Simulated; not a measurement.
# AlPH (quartet): correlated methods under varied settings at distance P2–H3 = 2.295 Å

What do other methods and options give for AlPH (quartet) at this geometry, and how long do they take?

Computed with an electronic-structure code, Gaussian basis. Level: the settings change from run to run.

12 further runs of the same task are left out: 10 that didn't finish, 2 set aside as unsound or not needed.

## Step 1: The system

The geometry derives from a PBE0/def2-TZVP stationary point (not a proven minimum). One bond is set to the value named and the two fragments are kept rigid.

3 atoms, charge 0, spin multiplicity 4.

Atoms are counted from 1 here; the program's logs count them from 0.

Bond lengths: Al1–P2 2.392 Å.

## Step 2: NEVPT2(5,7)/6-31G

in.yaml

```yaml
crystal:
  periodic: [false, false, false]
  atoms:
    - {symbol: Al, position_ang: [0.000000, 0.020327, 1.303373]}
    - {symbol: P, position_ang: [0.000000, -0.088160, -1.085846]}
    - {symbol: H, position_ang: [0.000000, 2.164981, -1.522173]}
basis:
  gaussian: {orbitals: 6-31G}
magnetization: {spin_polarized: false, initial_magnetization: 3}
correlation: {method: sc_nevpt2, electrons: outside_noble_gas, active_space: {window: {electrons: 5, orbitals: 7}}}
output: {forces: true}
```

Started as:

```console
$ dft run in.yaml --threads 1 --pin off --events-out ev --progress --plain --max-ram 2393MiB
```

What it wrote:

```text
Functional definition: HF
  name "HF"
  cite "Fock, Z. Phys. 61, 126 (1930) doi:10.1007/BF01340294"
  parent pbe
  exchange = exact_x
  correlation = 0
310 factors; integrals over basis functions are off by at most 1.4e-4 eV
mean field evaluation 1: about -15863.5368 eV, gradient 7.6e0 eV
mean field evaluation 2: about -15863.5419 eV, gradient 7.6e0 eV
mean field evaluation 4: about -15864.5708 eV, gradient 2.6e0 eV
mean field evaluation 8: about -15864.9567 eV, gradient 1.1e0 eV
mean field evaluation 16: about -15865.0539 eV, gradient 3.3e-1 eV
mean field evaluation 32: about -15864.9134 eV, gradient 6.0e-1 eV
mean field evaluation 64: about -15864.8500 eV, gradient 4.0e-1 eV
mean field evaluation 96: about -15865.0516 eV, gradient 4.8e-1 eV
mean field evaluation 128: about -15864.4947 eV, gradient 2.9e-4 eV
mean field evaluation 160: about -15865.0136 eV, gradient 2.4e-1 eV
mean field -15865.10220218 eV, -583.0317521778 hartree, gradient 2.3e-6 eV, S^2 3.750000; 14 other end points of the search recorded, 0 dependent functions left out
reference -15865.10220218 eV, -583.0317521778 hartree; 16, 13 occupied and 12, 15 virtual orbitals, 310 factors
state -15865.97407728 eV, -583.0637929967 hartree
state -15865.97407728 eV, -583.0637929967 hartree; corrected -15867.14028049 eV, -583.1066501739 hartree
the calculation of the forces begins
Total energy: -15867.14028049 eV, -583.1066501739 hartree
Atom 0 at     0.000000     0.020327     1.303373 Å, force    -0.000000    -0.103071    -0.278255 eV/Å
Atom 1 at     0.000000    -0.088160    -1.085846 Å, force     0.000000     0.005050     0.393135 eV/Å
Atom 2 at     0.000000     2.164981    -1.522173 Å, force    -0.000000     0.098020    -0.114880 eV/Å
Dipole moment:    -0.000000    -0.255775     0.748474 e Å
```

Wall time 1.6 s (1 thread of Arm Neoverse V2, shared host).

From the report: 130 determinants; active occupations 1.89, 1.01, 0.99, 0.99, 0.05, 0.05, 0.02.

## Step 3: CCSD on ROHF/6-31G

in.yaml: that of step 2 with these lines changed.

```diff
@@ -9,3 +9,3 @@
 magnetization: {spin_polarized: false, initial_magnetization: 3}
-correlation: {method: sc_nevpt2, electrons: outside_noble_gas, active_space: {window: {electrons: 5, orbitals: 7}}}
-output: {forces: true}
+correlation: {method: ccsd, electrons: outside_noble_gas}
+scf: {omitted_lower_state_checks: [cluster_reference]}
```

Same command.

What it wrote, shortened:

```text
Functional definition: HF
  name "HF"
  cite "Fock, Z. Phys. 61, 126 (1930) doi:10.1007/BF01340294"
  parent pbe
[...]
310 factors; integrals over basis functions are off by at most 1.4e-4 eV
[...]
mean field -15865.10220218 eV, -583.0317521778 hartree, gradient 2.3e-6 eV, S^2 3.750000; 14 other end points of the search recorded, 0 dependent functions left out
10 core orbitals not correlated: weight in the atoms' cores, before any rotation towards them, 1.000 or more for the frozen orbitals, at most 0.000 for the correlated occupied ones
reference -15865.10220218 eV, -583.0317521778 hartree; 6, 3 occupied and 12, 15 virtual orbitals, 310 factors
second order -1.43164941 eV of doubles, -0.04109837 eV of singles
cycle   1  -1.83776577 eV  change   -3.6e-1 eV  update   8.8e-2
[...]
cycle  26  -2.43142341 eV  change   -1.6e-6 eV  update   1.8e-6
WARN: the results are in doubt because among natural orbitals full CI differs from the method by -0.145 eV
Total energy: -15867.53362559 eV, -583.1211053400 hartree
In doubt: among natural orbitals full CI differs from the method by -0.145 eV
Checks for a lower state left out: cluster_reference
```

Run time: 0.93 s. Hardware: 1 thread of Arm Neoverse V2, shared host.

From the report: correlation -2.4314 eV; T1 0.253; largest double amplitude 0.14. The program marks this result as in doubt; its last lines say why.

## Step 4: BCCD(T)/6-31G

in.yaml: that of step 3 with these lines changed.

```diff
@@ -9,3 +9,4 @@
 magnetization: {spin_polarized: false, initial_magnetization: 3}
-correlation: {method: ccsd, electrons: outside_noble_gas}
-scf: {omitted_lower_state_checks: [cluster_reference]}
+hamiltonian: {xc: {name: B3LYP}}
+correlation: {method: bccd_t, electrons: valence}
+output: {forces: true}
```

Same command.

What it wrote, shortened:

```text
Functional definition: B3LYP
  name "B3LYP"
  cite "Stephens, Devlin, Chabalowski & Frisch, J. Phys. Chem. 98, 11623 (1994) doi:10.1021/j100096a001"
  cite "Becke, Phys. Rev. A 38, 3098 (1988) doi:10.1103/PhysRevA.38.3098"
  cite "Lee, Yang & Parr, Phys. Rev. B 37, 785 (1988) doi:10.1103/PhysRevB.37.785"
  cite "Vosko, Wilk & Nusair, Can. J. Phys. 58, 1200 (1980) doi:10.1139/p80-159"
[...]
310 factors; integrals over basis functions are off by at most 1.4e-4 eV
[...]
mean field -15896.61698767 eV, -584.1898991827 hartree, gradient 1.9e-6 eV, S^2 3.750000; 9 other end points of the search recorded, 0 dependent functions left out
[...]
10 core orbitals not correlated: weight in the atoms' cores, before any rotation towards them, 1.000 or more for the frozen orbitals, at most 0.000 for the correlated occupied ones
reference -15864.41303971 eV, -583.0064259240 hartree; 6, 3 occupied and 12, 15 virtual orbitals, 310 factors
second order -2.23391408 eV of doubles, -0.34728592 eV of singles
cycle   1  -2.77363411 eV  change   -1.9e-1 eV  update   1.1e-1
[...]
cycle  25  -3.03279761 eV  change   -3.1e-7 eV  update   3.5e-7
perturbative correction -0.13051186 eV, -0.0047962225 hartree
[...]
Total energy: -15867.57634918 eV, -583.1226754029 hartree
Atom 0 at     0.000000     0.020327     1.303373 Å, force     0.000000    -0.134899     0.046831 eV/Å
Atom 1 at     0.000000    -0.088160    -1.085846 Å, force    -0.000000     0.407121     0.045753 eV/Å
Atom 2 at     0.000000     2.164981    -1.522173 Å, force    -0.000000    -0.272222    -0.092584 eV/Å
Dipole moment:     0.000000    -0.166319     0.545521 e Å
```

It took 6.5 s on 1 thread of Arm Neoverse V2, shared host.

From the report: correlation -3.1633 eV; largest double amplitude 0.11.

## Step 5: CASSCF(5,5)/def2-mTZVP

in.yaml: that of step 4 with these lines changed.

```diff
@@ -7,6 +7,4 @@
 basis:
-  gaussian: {orbitals: 6-31G}
+  gaussian: {orbitals: def2-mTZVP}
 magnetization: {spin_polarized: false, initial_magnetization: 3}
-hamiltonian: {xc: {name: B3LYP}}
-correlation: {method: bccd_t, electrons: valence}
-output: {forces: true}
+correlation: {active_space: {window: {electrons: 5, orbitals: 5}}}
```

The command is unchanged.

What it wrote, shortened:

```text
Functional definition: HF
  name "HF"
  cite "Fock, Z. Phys. 61, 126 (1930) doi:10.1007/BF01340294"
  parent pbe
[...]
402 factors; integrals over basis functions are off by at most 6.9e-4 eV
[...]
mean field -15866.63544372 eV, -583.0880977650 hartree, gradient 2.7e-6 eV, S^2 3.750000; 14 other end points of the search recorded, 0 dependent functions left out
reference -15866.63544372 eV, -583.0880977650 hartree; 16, 13 occupied and 31, 34 virtual orbitals, 402 factors
state -15867.04503423 eV, -583.1031499387 hartree
Total energy: -15867.04503423 eV, -583.1031499387 hartree
```

Wall time 3.1 s (1 thread of Arm Neoverse V2, shared host).

From the report: 25 determinants; active occupations 1.92, 1.01, 1.00, 1.00, 0.08.

## Step 6: NEVPT4(SD)(7,8)/6-31G

in.yaml: that of step 5 with these lines changed.

```diff
@@ -7,4 +7,4 @@
 basis:
-  gaussian: {orbitals: def2-mTZVP}
+  gaussian: {orbitals: 6-31G}
 magnetization: {spin_polarized: false, initial_magnetization: 3}
-correlation: {active_space: {window: {electrons: 5, orbitals: 5}}}
+correlation: {method: fic_nevpt4_sd, electrons: valence, active_space: {window: {electrons: 7, orbitals: 8}, states: [{multiplicity: 4, weights: [1, 0.5, 1, 1]}]}}
```

Same command.

What it wrote, shortened:

```text
Functional definition: HF
  name "HF"
  cite "Fock, Z. Phys. 61, 126 (1930) doi:10.1007/BF01340294"
  parent pbe
[...]
560 factors; integrals over basis functions are off by at most 1.0e-7 eV
[...]
mean field -15865.10242211 eV, -583.0317602598 hartree, gradient 2.4e-6 eV, S^2 3.750000; 14 other end points of the search recorded, 0 dependent functions left out
reference -15865.10242211 eV, -583.0317602598 hartree; 16, 13 occupied and 12, 15 virtual orbitals, 560 factors
state -15866.55639099 eV, -583.0851926306 hartree
state -15866.02046443 eV, -583.0654976927 hartree
state -15865.97179065 eV, -583.0637089644 hartree
state -15865.81788162 eV, -583.0580529121 hartree
state -15866.55639099 eV, -583.0851926306 hartree; corrected -15867.63648915 eV, -583.1248855060 hartree
state -15866.02046443 eV, -583.0654976927 hartree; corrected -15867.04865201 eV, -583.1032828895 hartree
state -15865.97179065 eV, -583.0637089644 hartree; corrected -15866.99473860 eV, -583.1013016083 hartree
state -15865.81788162 eV, -583.0580529121 hartree; corrected -15866.83308964 eV, -583.0953611184 hartree
Total energy: -15867.13961240 eV, -583.1066256221 hartree
```

Run time: 11 s. Hardware: 1 thread of Arm Neoverse V2, shared host.

From the report: 792 determinants; active occupations (of the averaged states) 1.92, 1.40, 1.27, 1.15, 0.81, 0.30, 0.11, 0.04.

## Step 7: CASSCF(5,5)/6-31G

in.yaml

```yaml
crystal:
  periodic: [false, false, false]
  atoms:
    - {symbol: Al, position_ang: [0.000000, 0.020327, 1.303373]}
    - {symbol: P, position_ang: [0.000000, -0.088160, -1.085846]}
    - {symbol: H, position_ang: [0.000000, 2.164981, -1.522173]}
basis:
  gaussian: {orbitals: 6-31G}
magnetization: {spin_polarized: false, initial_magnetization: 3}
correlation: {active_space: {window: {electrons: 5, orbitals: 5}, states: [{multiplicity: 4, weights: [0.5, 1]}, {multiplicity: 6, weights: [1]}], root: 0}}
scf: {lower_state_search: off}
```

Same command.

What it wrote, shortened:

```text
Functional definition: HF
  name "HF"
  cite "Fock, Z. Phys. 61, 126 (1930) doi:10.1007/BF01340294"
  parent pbe
[...]
560 factors; integrals over basis functions are off by at most 1.0e-7 eV
[...]
mean field -15865.10242211 eV, -583.0317602598 hartree, gradient 2.4e-6 eV, S^2 3.750000; 0 other end points of the search recorded, 0 dependent functions left out
reference -15865.10242211 eV, -583.0317602598 hartree; 16, 13 occupied and 12, 15 virtual orbitals, 560 factors
state -15865.19064209 eV, -583.0350022844 hartree
state -15865.17126913 eV, -583.0342903413 hartree
state -15863.79996140 eV, -582.9838957118 hartree
an earlier search ended where averaged states of different weights were degenerate, so these states were given the mean of their weights and the orbitals were optimised with it; in the result, neighbours among these states lie up to 1.9e-2 eV apart
Total energy: -15865.19064209 eV, -583.0350022844 hartree
Checks for a lower state left out: stability, starts, cluster_reference, orbital_swaps, neighbouring_geometries, increment
```

Run time: 1 s. Hardware: 1 thread of Arm Neoverse V2, shared host.

From the report: 25 determinants; active occupations (of the averaged states) 1.30, 1.19, 1.00, 0.79, 0.71.

## Step 8: BCCD(T) on UHF/STO-3G

in.yaml

```yaml
crystal:
  periodic: [false, false, false]
  atoms:
    - {symbol: Al, position_ang: [0.000000, 0.020327, 1.303373]}
    - {symbol: P, position_ang: [0.000000, -0.088160, -1.085846]}
    - {symbol: H, position_ang: [0.000000, 2.164981, -1.522173]}
basis:
  gaussian: {orbitals: STO-3G, fitting: {mean_field: def2-universal-jkfit}}
magnetization: {spin_polarized: true, initial_magnetization: 3}
correlation: {method: bccd_t, electrons: outside_noble_gas}
scf: {lower_state_search: light}
output: {forces: true}
```

Same command.

What it wrote, shortened:

```text
Functional definition: HF
  name "HF"
  cite "Fock, Z. Phys. 61, 126 (1930) doi:10.1007/BF01340294"
  parent pbe
[...]
274 factors; integrals over basis functions are off by at most 8.1e-3 eV
[...]
mean field -15681.02387311 eV, -576.2669983571 hartree, gradient 2.8e-6 eV, S^2 3.784364; 16 other end points of the search recorded, 0 dependent functions left out
determinant -15681.02387311 eV, -576.2669983571 hartree, with singles and doubles -15682.30006786 eV, -576.3138976491 hartree
determinant -15680.25490482 eV, -576.2387392937 hartree, with singles and doubles -15681.79168733 eV, -576.2952150092 hartree
determinant -15679.46755977 eV, -576.2098048967 hartree, with singles and doubles -15681.07110961 eV, -576.2687342665 hartree
determinant -15678.62786435 eV, -576.1789466592 hartree, with singles and doubles -15680.47607467 eV, -576.2468671357 hartree
[...]
10 core orbitals not correlated: weight in the atoms' cores, before any rotation towards them, 1.000 or more for the frozen orbitals, at most 0.000 for the correlated occupied ones
reference -15681.02387311 eV, -576.2669983571 hartree; 6, 3 occupied and 3, 6 virtual orbitals, 274 factors
second order -0.77798403 eV of doubles, -0.00000000 eV of singles
cycle   1  -1.28268027 eV  change    1.8e-3 eV  update   9.2e-3
[...]
cycle  23  -1.27605351 eV  change    1.1e-7 eV  update   2.5e-7
perturbative correction -0.02962685 eV, -0.0010887667 hartree
[...]
Total energy: -15682.32955347 eV, -576.3149812252 hartree
Atom 0 at     0.000000     0.020327     1.303373 Å, force     0.000000    -0.298949    -1.339189 eV/Å
Atom 1 at     0.000000    -0.088160    -1.085846 Å, force     0.000000    -0.791157     1.802814 eV/Å
Atom 2 at     0.000000     2.164981    -1.522173 Å, force    -0.000000     1.090106    -0.463625 eV/Å
Dipole moment:    -0.000000    -0.174009     0.572595 e Å
```

Run time: 1.9 s. Hardware: 1 thread of Arm Neoverse V2, shared host.

From the report: ⟨S²⟩ of the determinant 3.784 (pure quartet: 3.75); correlation -1.3057 eV; largest double amplitude 0.08.

## Step 9: NEVPT4(SD)(9,7)/STO-3G

in.yaml

```yaml
crystal:
  periodic: [false, false, false]
  atoms:
    - {symbol: Al, position_ang: [0.000000, 0.020327, 1.303373]}
    - {symbol: P, position_ang: [0.000000, -0.088160, -1.085846]}
    - {symbol: H, position_ang: [0.000000, 2.164981, -1.522173]}
basis:
  gaussian: {orbitals: STO-3G}
magnetization: {spin_polarized: false, initial_magnetization: 3}
correlation: {method: fic_nevpt4_sd, electrons: outside_noble_gas, active_space: {window: {electrons: 9, orbitals: 7}}}
```

The command is unchanged.

What it wrote, shortened:

```text
Functional definition: HF
  name "HF"
  cite "Fock, Z. Phys. 61, 126 (1930) doi:10.1007/BF01340294"
  parent pbe
[...]
200 factors; integrals over basis functions are off by at most 1.5e-5 eV
[...]
mean field -15680.93670250 eV, -576.2637948962 hartree, gradient 1.3e-6 eV, S^2 3.750000; 12 other end points of the search recorded, 0 dependent functions left out
reference -15680.93670250 eV, -576.2637948962 hartree; 16, 13 occupied and 3, 6 virtual orbitals, 200 factors
state -15681.46729747 eV, -576.2832939017 hartree
state -15681.46729747 eV, -576.2832939017 hartree; corrected -15682.16732203 eV, -576.3090193299 hartree
Total energy: -15682.16732203 eV, -576.3090193299 hartree
```

It took 1.1 s on 1 thread of Arm Neoverse V2, shared host.

From the report: 135 determinants; active occupations 2.00, 2.00, 1.96, 1.00, 1.00, 1.00, 0.04.

## Step 10: CASSCF(3,4)/def2-mTZVP

in.yaml

```yaml
crystal:
  periodic: [false, false, false]
  atoms:
    - {symbol: Al, position_ang: [0.000000, 0.020327, 1.303373]}
    - {symbol: P, position_ang: [0.000000, -0.088160, -1.085846]}
    - {symbol: H, position_ang: [0.000000, 2.164981, -1.522173]}
basis:
  gaussian: {orbitals: def2-mTZVP}
magnetization: {spin_polarized: false, initial_magnetization: 3}
correlation: {active_space: {window: {electrons: 3, orbitals: 4}, states: [{multiplicity: 4, weights: [1, 0.5, 0.5, 0.5]}], root: 1}}
```

Same command.

What it wrote, shortened:

```text
Functional definition: HF
  name "HF"
  cite "Fock, Z. Phys. 61, 126 (1930) doi:10.1007/BF01340294"
  parent pbe
[...]
717 factors; integrals over basis functions are off by at most 1.7e-7 eV
[...]
mean field -15866.63558809 eV, -583.0881030704 hartree, gradient 2.7e-6 eV, S^2 3.750000; 14 other end points of the search recorded, 0 dependent functions left out
reference -15866.63558809 eV, -583.0881030704 hartree; 16, 13 occupied and 31, 34 virtual orbitals, 717 factors
state -15865.81375045 eV, -583.0579010943 hartree
state -15863.99106038 eV, -582.9909184695 hartree
state -15862.90740805 eV, -582.9510949810 hartree
state -15861.96463845 eV, -582.9164488372 hartree
Total energy: -15863.99106038 eV, -582.9909184695 hartree
```

It took 3.9 s on 1 thread of Arm Neoverse V2, shared host.

From the report: 4 determinants; active occupations (of the averaged states) 0.80, 0.80, 0.80, 0.60.

## Step 11: The runs in one table

Where basis and cores are those of an earlier FCI/6-31G run (-15867.7162 eV), and the state is the same kind, the miss against it is given. † marks a result that the program doubts.

| level | correlated | functions | energy (eV) | from FCI (meV) | time |
| --- | --- | --- | --- | --- | --- |
| NEVPT2(5,7)/6-31G | outside noble gas | 28 | -15867.1403 | 575.9 | 1.6 s |
| CCSD on ROHF/6-31G † | outside noble gas | 28 | -15867.5336 | 182.6 | 0.93 s |
| BCCD(T)/6-31G (on B3LYP orbitals) | valence | 28 | -15867.5763 | 139.8 | 6.5 s |
| CASSCF(5,5)/def2-mTZVP |  | 47 | -15867.0450 |  | 3.1 s |
| NEVPT4(SD)(7,8)/6-31G (mean of several states) | valence | 28 | -15867.1396 |  | 11 s |
| CASSCF(5,5)/6-31G (lowest root of an average) |  | 28 | -15865.1906 |  | 1 s |
| BCCD(T) on UHF/STO-3G | outside noble gas | 19 | -15682.3296 |  | 1.9 s |
| NEVPT4(SD)(9,7)/STO-3G | outside noble gas | 19 | -15682.1673 |  | 1.1 s |
| CASSCF(3,4)/def2-mTZVP (excited root 1 of an average) |  | 47 | -15863.9911 |  | 3.9 s |

## Step 12: Outcome

```
quantity                                                 value
    runs                                                     9
quickest                          CCSD on ROHF/6-31G †, 0.93 s
 slowest  NEVPT4(SD)(7,8)/6-31G (mean of several states), 11 s
```

**Reading.** Total energies in different bases, with other cores or another treatment of relativity can't be set against each other. NEVPT4(SD)(7,8)/6-31G (mean of several states) took 12 times as long as CCSD on ROHF/6-31G †; the jobs differ in more than the method. Among the correlated runs with a miss given, it spans +140 to +576 meV. Cores frozen from Kohn-Sham orbitals shift the total energy.
